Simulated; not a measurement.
# The magnesium atom (singlet): density functionals in cc-pVTZ

Aim: run the magnesium atom (singlet) with a set of functionals in one basis and compare levels, spin and time.

Program: an electronic-structure code, Gaussian basis. Level of theory: cc-pVTZ, all electrons in the functionals, frozen cores in the correlation of double hybrids and RPA. These are calculated values, not measurements.

Plan: SPW92, PBE, BLYP, revPBE, r2SCAN, B97M-V, PBE0, B3LYP, r2SCANh, r2SCAN0, BHLYP, CAM-B3LYP, wB97X-V, wB97M-V, HSE06, B2PLYP, PBE-QIDH, RPA-PBE.

### 1 The atom

A free atom, in its lowest state of this spin that the program finds.

1 atom, charge 0, spin multiplicity 1.

No dispersion term is added; B97M-V, wB97X-V, wB97M-V hold VV10 nonlocal correlation. B3LYP takes the VWN-RPA correlation. HSE06 is the plane-wave form.

### 2 SPW92 (restricted)

The input, in.yaml:

```yaml
crystal:
  periodic: [false, false, false]
  atoms:
    - {symbol: Mg, position_ang: [0.000000, 0.000000, 0.000000]}
basis:
  gaussian: {orbitals: cc-pVTZ}
hamiltonian: {xc: {name: SPW92}}
```

The run is started by

```bash
> dft run in.yaml --threads 1 --pin off --events-out ev --progress --plain --max-ram 2393MiB
```

Log:

```text
Functional definition: SPW92
  name "SPW92"
  cite "Dirac, Proc. Camb. Phil. Soc. 26, 376 (1930) doi:10.1017/S0305004100016108"
  cite "Slater, Phys. Rev. 81, 385 (1951) doi:10.1103/PhysRev.81.385"
  cite "Perdew & Wang, Phys. Rev. B 45, 13244 (1992) doi:10.1103/PhysRevB.45.13244"
  exchange = slater_x
  correlation = pw_c
274 factors; their error is unknown
mean field evaluation 1: about -5418.4696 eV, gradient 2.8e0 eV
mean field evaluation 2: about -5418.4787 eV, gradient 1.1e0 eV
mean field evaluation 4: about -5418.4636 eV, gradient 4.1e-2 eV
mean field evaluation 8: about -5418.4636 eV, gradient 3.6e-5 eV
mean field -5418.46358789 eV, -199.1248640884 hartree, gradient 3.6e-5 eV, S^2 0.000000; 0 other end points of the search recorded, 0 dependent functions left out
reference -5418.46361386 eV, -199.1248650427 hartree; 6, 6 occupied and 28, 28 virtual orbitals, 274 factors
Total energy: -5418.46361386 eV, -199.1248650427 hartree
```

It took 0.3 s on 1 thread of Intel Xeon Platinum 8259CL at 2.50GHz, shared host.

### 3 PBE (restricted)

in.yaml: that of step 2 with these lines changed.

```diff
@@ -6,2 +6,3 @@
   gaussian: {orbitals: cc-pVTZ}
-hamiltonian: {xc: {name: SPW92}}
+hamiltonian: {xc: {name: PBE}}
+output: {orbitals: {seedname: orbitals}}
```

The command is unchanged.

Log:

```text
Functional definition: PBE
  name "PBE"
  cite "Perdew, Burke & Ernzerhof, Phys. Rev. Lett. 77, 3865 (1996) doi:10.1103/PhysRevLett.77.3865"
  parent pbe
  parameter kappa = 0.804
  parameter beta = 0.06672455060314922
  exchange = pbe_x(kappa = kappa, mu = beta*pi^2/3)
  correlation = pbe_c(beta = beta)
274 factors; their error is unknown
mean field evaluation 1: about -5440.8933 eV, gradient 2.1e0 eV
mean field evaluation 2: about -5440.8985 eV, gradient 7.9e-1 eV
mean field evaluation 4: about -5440.8825 eV, gradient 2.9e-2 eV
mean field evaluation 8: about -5440.8825 eV, gradient 2.6e-5 eV
mean field -5440.88246806 eV, -199.9487427387 hartree, gradient 2.6e-5 eV, S^2 0.000000; 0 other end points of the search recorded, 0 dependent functions left out
reference -5440.88249518 eV, -199.9487437351 hartree; 6, 6 occupied and 28, 28 virtual orbitals, 274 factors
Total energy: -5440.88249518 eV, -199.9487437351 hartree
```

Wall time 0.48 s (1 thread of Intel Xeon Platinum 8259CL at 2.50GHz, shared host).

### 4 BLYP (restricted)

The input, in.yaml:

```yaml
crystal:
  periodic: [false, false, false]
  atoms:
    - {symbol: Mg, position_ang: [0.000000, 0.000000, 0.000000]}
basis:
  gaussian: {orbitals: cc-pVTZ}
hamiltonian: {xc: {name: BLYP}}
```

Launched as before.

Log:

```text
Functional definition: BLYP
  name "BLYP"
  cite "Becke, Phys. Rev. A 38, 3098 (1988) doi:10.1103/PhysRevA.38.3098"
  cite "Lee, Yang & Parr, Phys. Rev. B 37, 785 (1988) doi:10.1103/PhysRevB.37.785"
  parameter beta = 0.0042
  parameter a = 0.04918
  parameter b = 0.132
  parameter c = 0.2533
  parameter d = 0.349
  exchange = b88_x(beta = beta)
  correlation = lyp_c(a = a, b = b, c = c, d = d)
274 factors; their error is unknown
mean field evaluation 1: about -5444.5806 eV, gradient 2.1e0 eV
mean field evaluation 2: about -5444.5872 eV, gradient 7.5e-1 eV
mean field evaluation 4: about -5444.5710 eV, gradient 3.5e-2 eV
mean field evaluation 8: about -5444.5710 eV, gradient 7.1e-5 eV
mean field -5444.57097479 eV, -200.0842928609 hartree, gradient 7.1e-5 eV, S^2 0.000000; 0 other end points of the search recorded, 0 dependent functions left out
reference -5444.57117169 eV, -200.0843000966 hartree; 6, 6 occupied and 28, 28 virtual orbitals, 274 factors
Total energy: -5444.57117169 eV, -200.0843000966 hartree
```

Wall time 0.45 s (1 thread of Intel Xeon Platinum 8259CL at 2.50GHz, shared host).

### 5 revPBE (restricted)

in.yaml: that of step 4 with these lines changed.

```diff
@@ -6,2 +6,2 @@
   gaussian: {orbitals: cc-pVTZ}
-hamiltonian: {xc: {name: BLYP}}
+hamiltonian: {xc: {name: revPBE}}
```

Same command.

Log:

```text
Functional definition: revPBE
  name "revPBE"
  cite "Zhang & Yang, Phys. Rev. Lett. 80, 890 (1998) doi:10.1103/PhysRevLett.80.890"
  cite "Perdew, Burke & Ernzerhof, Phys. Rev. Lett. 77, 3865 (1996) doi:10.1103/PhysRevLett.77.3865"
  parameter kappa = 1.245
  parameter beta = 0.06672455060314922
  exchange = pbe_x(kappa = kappa, mu = beta*pi^2/3)
  correlation = pbe_c(beta = beta)
274 factors; their error is unknown
mean field evaluation 1: about -5443.0969 eV, gradient 1.9e0 eV
mean field evaluation 2: about -5443.1012 eV, gradient 7.4e-1 eV
mean field evaluation 4: about -5443.0851 eV, gradient 2.5e-2 eV
mean field evaluation 8: about -5443.0851 eV, gradient 1.8e-5 eV
mean field -5443.08510457 eV, -200.0296881372 hartree, gradient 1.8e-5 eV, S^2 0.000000; 0 other end points of the search recorded, 0 dependent functions left out
reference -5443.08513826 eV, -200.0296893756 hartree; 6, 6 occupied and 28, 28 virtual orbitals, 274 factors
Total energy: -5443.08513826 eV, -200.0296893756 hartree
```

Wall time 0.36 s (1 thread of Intel Xeon Platinum 8259CL at 2.50GHz, shared host).

### 6 r2SCAN (restricted)

in.yaml: that of step 5 with these lines changed.

```diff
@@ -6,2 +6,2 @@
   gaussian: {orbitals: cc-pVTZ}
-hamiltonian: {xc: {name: revPBE}}
+hamiltonian: {xc: {name: r2SCAN}}
```

Launched as before.

Log:

```text
Functional definition: r2SCAN
  name "r2SCAN"
  cite "Furness, Kaplan, Ning, Perdew & Sun, J. Phys. Chem. Lett. 11, 8208 (2020) doi:10.1021/acs.jpclett.0c02405"
  cite "Furness, Kaplan, Ning, Perdew & Sun, J. Phys. Chem. Lett. 11, 9248 (2020) doi:10.1021/acs.jpclett.0c03077"
  parent r2scan
  parameter k0 = 0.174
  parameter k1 = 0.065
  parameter a1 = 4.9479
  exchange = r2scan_x(k0 = k0, k1 = k1, a1 = a1)
  correlation = r2scan_c
274 factors; their error is unknown
mean field evaluation 1: about -5443.3692 eV, gradient 1.2e0 eV
mean field evaluation 2: about -5443.3709 eV, gradient 4.3e-1 eV
mean field evaluation 4: about -5443.3541 eV, gradient 2.3e-2 eV
mean field evaluation 8: about -5443.3541 eV, gradient 2.0e-7 eV
mean field -5443.35409305 eV, -200.0395732817 hartree, gradient 1.7e-7 eV, S^2 0.000000; 0 other end points of the search recorded, 0 dependent functions left out
reference -5443.35410264 eV, -200.0395736339 hartree; 6, 6 occupied and 28, 28 virtual orbitals, 274 factors
Total energy: -5443.35410264 eV, -200.0395736339 hartree
```

It took 0.82 s on 1 thread of Intel Xeon Platinum 8259CL at 2.50GHz, shared host.

### 7 B97M-V (restricted)

in.yaml: that of step 6 with these lines changed.

```diff
@@ -6,2 +6,2 @@
   gaussian: {orbitals: cc-pVTZ}
-hamiltonian: {xc: {name: r2SCAN}}
+hamiltonian: {xc: {name: B97M-V}}
```

Launched as before.

Log:

```text
Functional definition: B97M-V
  name "B97M-V"
  cite "Mardirossian & Head-Gordon, J. Chem. Phys. 142, 074111 (2015) doi:10.1063/1.4907719"
  cite "Becke, J. Chem. Phys. 107, 8554 (1997) doi:10.1063/1.475007"
  cite "Vydrov & Van Voorhis, J. Chem. Phys. 133, 244103 (2010) doi:10.1063/1.3521275"
  # Of w^i u^j: cxij and so on, Table III.
  parameter cx00 = 1.000
  parameter cx01 = 1.308
  parameter cx02 = 1.901
  parameter cx10 = 0.416
  parameter cx11 = 3.070
  parameter css00 = 1.000
  parameter css02 = -1.855
  parameter css10 = -5.668
  parameter css32 = -20.497
  parameter css42 = -20.364
  parameter cos00 = 1.000
  parameter cos01 = 1.573
  parameter cos03 = -6.298
  parameter cos10 = 2.535
  parameter cos32 = -6.427
  parameter b = 6.0
  parameter c = 0.01
  gx(w, u) = cx00 + cx01*u + cx02*u^2 + (cx10 + cx11*u)*w
  gss(w, u) = css00 + css02*u^2 + css10*w + (css32*w^3 + css42*w^4)*u^2
  gos(w, u) = cos00 + cos01*u + cos03*u^3 + cos10*w + cos32*w^3*u^2
  exchange = spin_sum(e_x_unif_s*gx(b97_w, b97_u_x))
  correlation = spin_sum(e_c_pw_mod_same_spin*gss(b97_w, b97_u_same))
      + integral(e_c_pw_mod_opposite_spin*gos(b97_w_opposite, b97_u_opposite)) + vv10(b, c)
274 factors; their error is unknown
mean field evaluation 1: about -5443.0370 eV, gradient 5.7e-1 eV
mean field evaluation 2: about -5443.0375 eV, gradient 1.8e-1 eV
mean field evaluation 4: about -5443.0201 eV, gradient 2.2e-2 eV
mean field evaluation 8: about -5443.0201 eV, gradient 8.3e-5 eV
mean field -5443.02006896 eV, -200.0272981228 hartree, gradient 8.3e-5 eV, S^2 0.000000; 0 other end points of the search recorded, 0 dependent functions left out
reference -5443.02010894 eV, -200.0272995921 hartree; 6, 6 occupied and 28, 28 virtual orbitals, 274 factors
Total energy: -5443.02010894 eV, -200.0272995921 hartree
```

Wall time 1 s (1 thread of Intel Xeon Platinum 8259CL at 2.50GHz, shared host).

### 8 PBE0 (restricted)

in.yaml: that of step 7 with these lines changed.

```diff
@@ -6,2 +6,3 @@
   gaussian: {orbitals: cc-pVTZ}
-hamiltonian: {xc: {name: B97M-V}}
+hamiltonian: {xc: {name: PBE0}}
+output: {orbitals: {seedname: orbitals}}
```

Same command.

Log:

```text
Functional definition: PBE0
  name "PBE0"
  cite "Adamo & Barone, J. Chem. Phys. 110, 6158 (1999) doi:10.1063/1.478522"
  cite "Perdew, Burke & Ernzerhof, Phys. Rev. Lett. 77, 3865 (1996) doi:10.1103/PhysRevLett.77.3865"
  parent pbe
  parameter a = 0.25
  parameter kappa = 0.804
  parameter beta = 0.06672455060314922
  exchange = (1 - a)*pbe_x(kappa = kappa, mu = beta*pi^2/3) + a*exact_x
  correlation = pbe_c(beta = beta)
288 factors; their error is unknown
mean field evaluation 1: about -5441.2832 eV, gradient 9.9e-1 eV
mean field evaluation 2: about -5441.2846 eV, gradient 3.1e-1 eV
mean field evaluation 4: about -5441.3711 eV, gradient 1.2e-1 eV
mean field evaluation 8: about -5441.3712 eV, gradient 2.7e-5 eV
mean field -5441.37115196 eV, -199.9667015407 hartree, gradient 2.7e-5 eV, S^2 0.000000; 0 other end points of the search recorded, 0 dependent functions left out
reference -5441.37117229 eV, -199.9667022879 hartree; 6, 6 occupied and 28, 28 virtual orbitals, 288 factors
Total energy: -5441.37117229 eV, -199.9667022879 hartree
```

Wall time 0.39 s (1 thread of Intel Xeon Platinum 8259CL at 2.50GHz, shared host).

### 9 B3LYP (restricted)

The input, in.yaml:

```yaml
crystal:
  periodic: [false, false, false]
  atoms:
    - {symbol: Mg, position_ang: [0.000000, 0.000000, 0.000000]}
basis:
  gaussian: {orbitals: cc-pVTZ}
hamiltonian: {xc: {name: B3LYP}}
```

Launched as before.

Log:

```text
Functional definition: B3LYP
  name "B3LYP"
  cite "Stephens, Devlin, Chabalowski & Frisch, J. Phys. Chem. 98, 11623 (1994) doi:10.1021/j100096a001"
  cite "Becke, Phys. Rev. A 38, 3098 (1988) doi:10.1103/PhysRevA.38.3098"
  cite "Lee, Yang & Parr, Phys. Rev. B 37, 785 (1988) doi:10.1103/PhysRevB.37.785"
  cite "Vosko, Wilk & Nusair, Can. J. Phys. 58, 1200 (1980) doi:10.1139/p80-159"
  parameter a0 = 0.2
  parameter ax = 0.72
  parameter ac = 0.81
  exchange = (1 - a0 - ax)*slater_x + ax*b88_x + a0*exact_x
  correlation = (1 - ac)*vwn_rpa_c + ac*lyp_c
274 factors; their error is unknown
mean field evaluation 1: about -5444.8676 eV, gradient 1.2e0 eV
mean field evaluation 2: about -5444.8694 eV, gradient 3.6e-1 eV
mean field evaluation 4: about -5444.9351 eV, gradient 9.8e-2 eV
mean field evaluation 8: about -5444.9351 eV, gradient 6.9e-5 eV
mean field -5444.93514685 eV, -200.0976759371 hartree, gradient 6.9e-5 eV, S^2 0.000000; 0 other end points of the search recorded, 0 dependent functions left out
reference -5444.93529520 eV, -200.0976813889 hartree; 6, 6 occupied and 28, 28 virtual orbitals, 274 factors
Total energy: -5444.93529520 eV, -200.0976813889 hartree
```

Wall time 0.42 s (1 thread of Intel Xeon Platinum 8259CL at 2.50GHz, shared host).

### 10 r2SCANh (restricted)

in.yaml: that of step 9 with these lines changed.

```diff
@@ -6,2 +6,2 @@
   gaussian: {orbitals: cc-pVTZ}
-hamiltonian: {xc: {name: B3LYP}}
+hamiltonian: {xc: {name: r2SCANh}}
```

Launched as before.

Log:

```text
Functional definition: r2SCANh
  name "r2SCANh"
  cite "Bursch, Neugebauer, Ehlert & Grimme, J. Chem. Phys. 156, 134105 (2022) doi:10.1063/5.0086040"
  cite "Furness, Kaplan, Ning, Perdew & Sun, J. Phys. Chem. Lett. 11, 8208 (2020) doi:10.1021/acs.jpclett.0c02405"
  cite "Furness, Kaplan, Ning, Perdew & Sun, J. Phys. Chem. Lett. 11, 9248 (2020) doi:10.1021/acs.jpclett.0c03077"
  parent r2scan
  parameter a = 0.1
  parameter k0 = 0.174
  parameter k1 = 0.065
  parameter a1 = 4.9479
  exchange = (1 - a)*r2scan_x(k0 = k0, k1 = k1, a1 = a1) + a*exact_x
  correlation = r2scan_c
274 factors; their error is unknown
mean field evaluation 1: about -5443.2876 eV, gradient 9.2e-1 eV
mean field evaluation 2: about -5443.2888 eV, gradient 3.1e-1 eV
mean field evaluation 4: about -5443.3133 eV, gradient 3.7e-2 eV
mean field evaluation 8: about -5443.3133 eV, gradient 8.3e-5 eV
mean field -5443.31330321 eV, -200.0380742827 hartree, gradient 8.3e-5 eV, S^2 0.000000; 0 other end points of the search recorded, 0 dependent functions left out
reference -5443.31331195 eV, -200.0380746038 hartree; 6, 6 occupied and 28, 28 virtual orbitals, 274 factors
Total energy: -5443.31331195 eV, -200.0380746038 hartree
```

Run time: 0.82 s. Hardware: 1 thread of Intel Xeon Platinum 8259CL at 2.50GHz, shared host.

### 11 r2SCAN0 (restricted)

in.yaml: that of step 10 with these lines changed.

```diff
@@ -6,2 +6,2 @@
   gaussian: {orbitals: cc-pVTZ}
-hamiltonian: {xc: {name: r2SCANh}}
+hamiltonian: {xc: {name: r2SCAN0}}
```

The command is unchanged.

Log:

```text
Functional definition: r2SCAN0
  name "r2SCAN0"
  cite "Bursch, Neugebauer, Ehlert & Grimme, J. Chem. Phys. 156, 134105 (2022) doi:10.1063/5.0086040"
  cite "Furness, Kaplan, Ning, Perdew & Sun, J. Phys. Chem. Lett. 11, 8208 (2020) doi:10.1021/acs.jpclett.0c02405"
  cite "Furness, Kaplan, Ning, Perdew & Sun, J. Phys. Chem. Lett. 11, 9248 (2020) doi:10.1021/acs.jpclett.0c03077"
  parent r2scan
  parameter a = 0.25
  parameter k0 = 0.174
  parameter k1 = 0.065
  parameter a1 = 4.9479
  exchange = (1 - a)*r2scan_x(k0 = k0, k1 = k1, a1 = a1) + a*exact_x
  correlation = r2scan_c
288 factors; their error is unknown
mean field evaluation 1: about -5443.1663 eV, gradient 6.1e-1 eV
mean field evaluation 2: about -5443.1669 eV, gradient 1.8e-1 eV
mean field evaluation 4: about -5443.2538 eV, gradient 1.1e-1 eV
mean field evaluation 8: about -5443.2538 eV, gradient 8.6e-5 eV
mean field -5443.25379303 eV, -200.0358873239 hartree, gradient 8.6e-5 eV, S^2 0.000000; 0 other end points of the search recorded, 0 dependent functions left out
reference -5443.25380049 eV, -200.0358875982 hartree; 6, 6 occupied and 28, 28 virtual orbitals, 288 factors
Total energy: -5443.25380049 eV, -200.0358875982 hartree
```

Run time: 0.75 s. Hardware: 1 thread of Intel Xeon Platinum 8259CL at 2.50GHz, shared host.

### 12 BHLYP (restricted)

in.yaml: that of step 11 with these lines changed.

```diff
@@ -6,2 +6,2 @@
   gaussian: {orbitals: cc-pVTZ}
-hamiltonian: {xc: {name: r2SCAN0}}
+hamiltonian: {xc: {name: BHLYP}}
```

The command is unchanged.

Log:

```text
Functional definition: BHLYP
  name "BHLYP"
  cite "Becke, J. Chem. Phys. 98, 1372 (1993) doi:10.1063/1.464304"
  cite "Becke, Phys. Rev. A 38, 3098 (1988) doi:10.1103/PhysRevA.38.3098"
  cite "Lee, Yang & Parr, Phys. Rev. B 37, 785 (1988) doi:10.1103/PhysRevB.37.785"
  parameter a = 0.5
  exchange = (1 - a)*b88_x + a*exact_x
  correlation = lyp_c
315 factors; their error is unknown
mean field evaluation 1: about -5444.1964 eV, gradient 4.2e-1 eV
mean field evaluation 2: about -5444.1969 eV, gradient 1.0e-1 eV
mean field evaluation 4: about -5444.3883 eV, gradient 2.5e-1 eV
mean field evaluation 8: about -5444.3884 eV, gradient 2.8e-5 eV
mean field -5444.38835713 eV, -200.0775817854 hartree, gradient 2.8e-5 eV, S^2 0.000000; 0 other end points of the search recorded, 0 dependent functions left out
reference -5444.38845701 eV, -200.0775854559 hartree; 6, 6 occupied and 28, 28 virtual orbitals, 315 factors
Total energy: -5444.38845701 eV, -200.0775854559 hartree
```

It took 0.48 s on 1 thread of Intel Xeon Platinum 8259CL at 2.50GHz, shared host.

### 13 CAM-B3LYP (restricted)

in.yaml: that of step 12 with these lines changed.

```diff
@@ -6,2 +6,2 @@
   gaussian: {orbitals: cc-pVTZ}
-hamiltonian: {xc: {name: BHLYP}}
+hamiltonian: {xc: {name: CAM-B3LYP}}
```

Launched as before.

Log:

```text
Functional definition: CAM-B3LYP
  name "CAM-B3LYP"
  cite "Yanai, Tew & Handy, Chem. Phys. Lett. 393, 51 (2004) doi:10.1016/j.cplett.2004.06.011"
  cite "Iikura, Tsuneda, Yanai & Hirao, J. Chem. Phys. 115, 3540 (2001) doi:10.1063/1.1383587"
  cite "Becke, Phys. Rev. A 38, 3098 (1988) doi:10.1103/PhysRevA.38.3098"
  cite "Lee, Yang & Parr, Phys. Rev. B 37, 785 (1988) doi:10.1103/PhysRevB.37.785"
  cite "Vosko, Wilk & Nusair, Can. J. Phys. 58, 1200 (1980) doi:10.1139/p80-159"
  parameter alpha = 0.19
  parameter beta = 0.46
  parameter omega = 0.33/bohr
  parameter ac = 0.81
  # Exact exchange under (alpha + beta erf(omega r))/r, Becke's under what is left of 1/r.
  exchange = (1 - alpha - beta)*b88_x + beta*b88_x_sr(omega) + alpha*exact_x + beta*exact_x_lr(omega)
  correlation = (1 - ac)*vwn5_c + ac*lyp_c
274 factors; their error is unknown
69 factors; integrals over basis functions are off by at most 1.9e-4 eV
mean field evaluation 1: about -5444.2436 eV, gradient 1.1e0 eV
mean field evaluation 2: about -5444.2460 eV, gradient 3.1e-1 eV
mean field evaluation 4: about -5444.2461 eV, gradient 1.3e-2 eV
mean field evaluation 8: about -5444.3075 eV, gradient 1.8e-4 eV
mean field -5444.30749323 eV, -200.0746100919 hartree, gradient 2.1e-5 eV, S^2 0.000000; 0 other end points of the search recorded, 0 dependent functions left out
reference -5444.30756553 eV, -200.0746127489 hartree; 6, 6 occupied and 28, 28 virtual orbitals, 274 factors
Total energy: -5444.30756553 eV, -200.0746127489 hartree
```

Wall time 0.51 s (1 thread of Intel Xeon Platinum 8259CL at 2.50GHz, shared host).

### 14 wB97X-V (restricted)

in.yaml: that of step 13 with these lines changed.

```diff
@@ -6,2 +6,2 @@
   gaussian: {orbitals: cc-pVTZ}
-hamiltonian: {xc: {name: CAM-B3LYP}}
+hamiltonian: {xc: {name: wB97X-V}}
```

Launched as before.

Log:

```text
Functional definition: wB97X-V
  name "wB97X-V"
  cite "Mardirossian & Head-Gordon, Phys. Chem. Chem. Phys. 16, 9904 (2014) doi:10.1039/C3CP54374A"
  cite "Becke, J. Chem. Phys. 107, 8554 (1997) doi:10.1063/1.475007"
  cite "Vydrov & Van Voorhis, J. Chem. Phys. 133, 244103 (2010) doi:10.1063/1.3521275"
  parameter omega = 0.3/bohr
  parameter cx = 0.167
  parameter cx1 = 0.603
  parameter cx2 = 1.194
  parameter css0 = 0.556
  parameter css1 = -0.257
  parameter cos0 = 1.219
  parameter cos1 = -1.850
  parameter b = 6.0
  parameter c = 0.01
  exchange = spin_sum(e_x_unif_sr(omega)*poly(b97_u_x, 1 - cx, cx1, cx2)) + cx*exact_x_sr(omega) + exact_x_lr(omega)
  correlation = spin_sum(e_c_pw_same_spin*poly(b97_u_same, css0, css1))
      + integral(e_c_pw_opposite_spin*poly(b97_u_opposite, cos0, cos1)) + vv10(b, c)
274 factors; their error is unknown
66 factors; integrals over basis functions are off by at most 1.2e-4 eV
mean field evaluation 1: about -5443.1415 eV, gradient 9.0e-1 eV
mean field evaluation 2: about -5443.1443 eV, gradient 2.4e-1 eV
mean field evaluation 4: about -5443.1443 eV, gradient 4.4e-2 eV
mean field evaluation 8: about -5443.1963 eV, gradient 1.1e-3 eV
mean field -5443.19626538 eV, -200.0337732220 hartree, gradient 6.6e-5 eV, S^2 0.000000; 0 other end points of the search recorded, 0 dependent functions left out
reference -5443.19626408 eV, -200.0337731738 hartree; 6, 6 occupied and 28, 28 virtual orbitals, 274 factors
Total energy: -5443.19626408 eV, -200.0337731738 hartree
```

Wall time 1.4 s (1 thread of Intel Xeon Platinum 8259CL at 2.50GHz, shared host).

### 15 wB97M-V (restricted)

in.yaml: that of step 14 with these lines changed.

```diff
@@ -6,2 +6,3 @@
   gaussian: {orbitals: cc-pVTZ}
-hamiltonian: {xc: {name: wB97X-V}}
+hamiltonian: {xc: {name: wB97M-V}}
+output: {orbitals: {seedname: orbitals}}
```

Launched as before.

Log:

```text
Functional definition: wB97M-V
  name "wB97M-V"
  cite "Mardirossian & Head-Gordon, J. Chem. Phys. 144, 214110 (2016) doi:10.1063/1.4952647"
  cite "Becke, J. Chem. Phys. 107, 8554 (1997) doi:10.1063/1.475007"
  cite "Vydrov & Van Voorhis, J. Chem. Phys. 133, 244103 (2010) doi:10.1063/1.3521275"
  # Of w^i u^j: cxij and so on, Table III.
  parameter omega = 0.3/bohr
  parameter cx = 0.15
  parameter cx01 = 1.007
  parameter cx10 = 0.259
  parameter css00 = 0.443
  parameter css04 = -1.437
  parameter css10 = -4.535
  parameter css20 = -3.390
  parameter css43 = 4.278
  parameter cos00 = 1.000
  parameter cos10 = 1.358
  parameter cos20 = 2.924
  parameter cos21 = -8.812
  parameter cos60 = -1.390
  parameter cos61 = 9.142
  parameter b = 6.0
  parameter c = 0.01
  gx(w, u) = 1 - cx + cx01*u + cx10*w
  gss(w, u) = css00 + css04*u^4 + css10*w + css20*w^2 + css43*w^4*u^3
  gos(w, u) = cos00 + cos10*w + (cos20 + cos21*u)*w^2 + (cos60 + cos61*u)*w^6
  exchange = spin_sum(e_x_unif_sr(omega)*gx(b97_w, b97_u_x)) + cx*exact_x_sr(omega) + exact_x_lr(omega)
  correlation = spin_sum(e_c_pw_mod_same_spin*gss(b97_w, b97_u_same))
      + integral(e_c_pw_mod_opposite_spin*gos(b97_w_opposite, b97_u_opposite)) + vv10(b, c)
274 factors; their error is unknown
66 factors; integrals over basis functions are off by at most 1.2e-4 eV
mean field evaluation 1: about -5444.0229 eV, gradient 7.9e-1 eV
mean field evaluation 2: about -5444.0251 eV, gradient 1.9e-1 eV
mean field evaluation 4: about -5444.0250 eV, gradient 2.8e-2 eV
mean field evaluation 8: about -5444.0701 eV, gradient 3.3e-4 eV
mean field -5444.07009736 eV, -200.0658859547 hartree, gradient 2.5e-5 eV, S^2 0.000000; 0 other end points of the search recorded, 0 dependent functions left out
reference -5444.07013072 eV, -200.0658871806 hartree; 6, 6 occupied and 28, 28 virtual orbitals, 274 factors
Total energy: -5444.07013072 eV, -200.0658871806 hartree
```

Run time: 1.5 s. Hardware: 1 thread of Intel Xeon Platinum 8259CL at 2.50GHz, shared host.

[end of part 1 of 2]
